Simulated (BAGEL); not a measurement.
**C4H4S (thiophene): B3LYP/def2-SVP (density fitting with cc-pvqz-jkfit)**

What is the energy change on altering one bond length of C4H4S (thiophene) at B3LYP/def2-SVP (density fitting with cc-pvqz-jkfit)? 

The results are computed with BAGEL 1.2.2.

1 further run of the same task is left out (set aside as unsound or not needed). Runs told in other sessions of the task aren't counted.

**The experiment to reproduce.**

NIST CCCBDB quotes, for the gas: dipole moment 0.55 D.

The results are compared with them further down.

## (1) The system as given

C4H4S has 9 atoms, charge 0, and is taken as a singlet. As SMILES, `c1ccsc1`. Geometry: relaxed at PBE0-D4/def2-TZVP.

Bond lengths: C1–C2 1.417 Å, C2–C3 1.364 Å, C3–S4 1.705 Å, C1–C5 1.364 Å, S4–C5 1.705 Å, C1–H6 1.082 Å, C2–H7 1.082 Å, C3–H8 1.079 Å, C5–H9 1.079 Å. Some angles: C1–C2–C3 112.4°, C2–C1–C5 112.4°, C2–C3–S4 111.4°, C3–S4–C5 92.3°, C1–C5–S4 111.4°, C1–C2–H7 124.1°, C3–C2–H7 123.4°, C2–C1–H6 124.2°, C5–C1–H6 123.4°, C2–C3–H8 128.2°.

## (2) The energy at B3LYP/def2-SVP (density fitting with cc-pvqz-jkfit)

The input, calc.json:

```json
{ "bagel": [

{
  "title": "molecule",
  "basis": "svp",
  "df_basis": "cc-pvqz-jkfit",
  "angstrom": true,
  "geometry": [
    { "atom": "C", "xyz": [       0.186540,       0.976610,       0.011980 ] },
    { "atom": "C", "xyz": [       0.967950,      -0.201570,       0.105640 ] },
    { "atom": "C", "xyz": [       0.212410,      -1.334510,       0.033830 ] },
    { "atom": "S", "xyz": [      -1.442710,      -0.968540,      -0.146990 ] },
    { "atom": "C", "xyz": [      -1.143300,       0.709570,      -0.128670 ] },
    { "atom": "H", "xyz": [       0.592310,       1.978910,       0.047300 ] },
    { "atom": "H", "xyz": [       2.043620,      -0.209320,       0.221250 ] },
    { "atom": "H", "xyz": [       0.542160,      -2.361140,       0.077720 ] },
    { "atom": "H", "xyz": [      -1.958980,       1.409980,      -0.222080 ] }
  ]
},

{
  "title": "ks",
  "xc_func": "b3lyp"
},

{
  "title": "print",
  "file": "orbitals.molden",
  "orbitals": true
}

]}
```

Run with:

```
$ BAGEL_NUM_THREADS=1 BAGEL calc.json > calc.out
```

The program printed:

```text
* using 1 threads per process

  ===============================================================
  ===============================================================

  *** Geometry ***

  { "atom" : "C", "xyz" : [      0.352510,      1.845525,      0.022639 ] },
  { "atom" : "C", "xyz" : [      1.829160,     -0.380912,      0.199631 ] },
  { "atom" : "C", "xyz" : [      0.401397,     -2.521858,      0.063929 ] },
  { "atom" : "S", "xyz" : [     -2.726327,     -1.830275,     -0.277771 ] },
  { "atom" : "C", "xyz" : [     -2.160524,      1.340893,     -0.243151 ] },
  { "atom" : "H", "xyz" : [      1.119304,      3.739598,      0.089384 ] },
  { "atom" : "H", "xyz" : [      3.861882,     -0.395557,      0.418102 ] },
  { "atom" : "H", "xyz" : [      1.024534,     -4.461908,      0.146870 ] },
  { "atom" : "H", "xyz" : [     -3.701936,      2.664476,     -0.419670 ] },

  Number of auxiliary basis functions:      776

  Since a DF basis is specified, we compute 2- and 3-index integrals:
    o Being stored without compression. Storage requirement is 0.055 GB

  Number of basis functions:       94
  Number of electrons      :       44

    * METHOD: MOLECULE                             0.75

  *** Kohn-Sham DFT ***

    * Removing 18543 points whose weight is below 1.00e-10
    * Grid points: 115611

  === Nuclear Repulsion ===
   203.8798328789

       - DIIS with orbital gradients will be used.

  === KS iteration (b3lyp / svp) ===
      0       -516.90722025          0.14628528           0.59
      1       -512.63530265          0.17483875           0.55
      2       -498.34897329          0.17547478           0.58
      3       -541.26930712          0.11820776           0.59
      4       -549.10987004          0.07246339           0.58
      5       -552.67752742          0.01258427           0.61
      6       -552.69201771          0.01302867           0.58
      7       -552.77851110          0.00340421           0.57
      8       -552.78464033          0.00050716           0.58
      9       -552.78478546          0.00006395           0.57
     10       -552.78478958          0.00001525           0.58
     11       -552.78478976          0.00000425           0.57
     12       -552.78478975          0.00000638           0.58
     13       -552.78478977          0.00000098           0.58
     14       -552.78478977          0.00000026           0.57
     15       -552.78478977          0.00000009           0.59
     16       -552.78478977          0.00000006           0.57
     17       -552.78478977          0.00000001           0.58
     18       -552.78478977          0.00000000           0.58
    * SCF iteration converged.

    * Permanent dipole moment:
           (   -0.114189,    -0.076659,    -0.011631) a.u.

    * METHOD: KS                                  11.77

    * METHOD: PRINT                                0.02

  ===============================================================
```

Wall time 13 s (1 thread of Arm Neoverse V1, shared host); peak memory 0.52 GiB.

## (3) The distorted shape

The input, calc.json:

```json
{ "bagel" : [

{
  "title" : "molecule",
  "basis" : "svp",
  "df_basis" : "cc-pvqz-jkfit",
  "angstrom" : "true",
  "geometry" : [
    { "atom" : "C", "xyz" : [      -0.300394,      -0.226174,      -0.030405 ] },
    { "atom" : "C", "xyz" : [       0.481016,      -1.404354,       0.063255 ] },
    { "atom" : "C", "xyz" : [      -0.274524,      -2.537294,      -0.008555 ] },
    { "atom" : "S", "xyz" : [      -1.929644,      -2.171324,      -0.189375 ] },
    { "atom" : "C", "xyz" : [      -1.630234,      -0.493214,      -0.171055 ] },
    { "atom" : "H", "xyz" : [       0.592310,       1.978910,       0.047300 ] },
    { "atom" : "H", "xyz" : [       1.556686,      -1.412104,       0.178865 ] },
    { "atom" : "H", "xyz" : [       0.055226,      -3.563924,       0.035335 ] },
    { "atom" : "H", "xyz" : [      -2.445914,       0.207196,      -0.264465 ] }
  ]
},

{
  "title" : "ks",
  "xc_func" : "b3lyp"
},

{
  "title" : "print",
  "file" : "orbitals.molden",
  "orbitals" : "true"
}

]}
```

Run with:

```
$ BAGEL_NUM_THREADS=1 BAGEL calc.json > calc.out
```

The program printed:

```text
* using 1 threads per process

  ===============================================================
  ===============================================================

  *** Geometry ***

  { "atom" : "C", "xyz" : [     -0.567662,     -0.427407,     -0.057457 ] },
  { "atom" : "C", "xyz" : [      0.908989,     -2.653844,      0.119535 ] },
  { "atom" : "C", "xyz" : [     -0.518775,     -4.794791,     -0.016167 ] },
  { "atom" : "S", "xyz" : [     -3.646499,     -4.103208,     -0.357867 ] },
  { "atom" : "C", "xyz" : [     -3.080696,     -0.932039,     -0.323247 ] },
  { "atom" : "H", "xyz" : [      1.119304,      3.739598,      0.089384 ] },
  { "atom" : "H", "xyz" : [      2.941710,     -2.668490,      0.338006 ] },
  { "atom" : "H", "xyz" : [      0.104362,     -6.734840,      0.066773 ] },
  { "atom" : "H", "xyz" : [     -4.622108,      0.391544,     -0.499766 ] },

  Number of auxiliary basis functions:      776

  Since a DF basis is specified, we compute 2- and 3-index integrals:
    o Being stored without compression. Storage requirement is 0.055 GB

  Number of basis functions:       94
  Number of electrons      :       44

    * METHOD: MOLECULE                             0.77

  *** Kohn-Sham DFT ***

    * Removing 17462 points whose weight is below 1.00e-10
    * Grid points: 116692

  === Nuclear Repulsion ===
   200.2537134602

       - DIIS with orbital gradients will be used.

  === KS iteration (b3lyp / svp) ===
      0       -516.85724674          0.14381039           0.60
      1       -513.96217448          0.16453868           0.58
      2       -499.90927604          0.17585493           0.60
      3       -541.38287753          0.11215796           0.58
      4       -545.60080929          0.09480703           0.57
      5       -551.97592433          0.02815190           0.57
      6       -552.39243330          0.01384655           0.58
      7       -552.38921984          0.01457317           0.59
      8       -552.58047857          0.00527136           0.58
      9       -552.59572402          0.00212895           0.58
     10       -552.59912215          0.00053206           0.58
     11       -552.59926657          0.00031359           0.58
     12       -552.59933665          0.00005056           0.57
     13       -552.59933558          0.00005705           0.57
     14       -552.59933872          0.00000725           0.58
     15       -552.59933876          0.00000257           0.56
     16       -552.59933873          0.00000636           0.57
     17       -552.59933876          0.00000041           0.57
     18       -552.59933876          0.00000025           0.58
     19       -552.59933876          0.00000007           0.58
     20       -552.59933876          0.00000002           0.63
     21       -552.59933876          0.00000001           0.59
    * SCF iteration converged.

    * Permanent dipole moment:
           (    0.121626,     0.486282,     0.009053) a.u.

    * METHOD: KS                                  13.52

    * METHOD: PRINT                                0.02

  ===============================================================
```

Wall time 15 s (1 thread of Arm Neoverse V1, shared host); peak memory 0.53 GiB.

## (4) What came out

Level: B3LYP/def2-SVP (density fitting with cc-pvqz-jkfit).

| quantity | value |
| --- | --- |
| first shape: total energy | -552.78479 Eh |
| first shape: dipole moment | 0.35 D |
| first shape: HOMO energy | -6.57 eV |
| first shape: LUMO energy | -0.34 eV |
| first shape: HOMO–LUMO gap | 6.23 eV |
| distorted shape: total energy | -552.59934 Eh |
| distorted shape: dipole moment | 1.27 D |
| distorted shape: HOMO energy | -6.93 eV |
| distorted shape: LUMO energy | -3.67 eV |
| distorted shape: HOMO–LUMO gap | 3.26 eV |
| energy change with the C1–H6 bond stretched from 1.082 to 2.380 Å | 5.046 eV |

One bond (distorted shape) is far stretched, which a spin-restricted single reference describes badly; a broken-symmetry solution may lie lower. With the C1–H6 bond stretched from 1.082 to 2.380 Å the energy rises by 5.05 eV (487 kJ/mol). The first shape isn't relaxed at this level, so the change isn't measured from a minimum. A restricted reference can't describe the breaking bond well at this length. Experiment gives 0.55 D for the dipole moment (NIST CCCBDB), so the computed value is 0.20 D (36 %) too low.
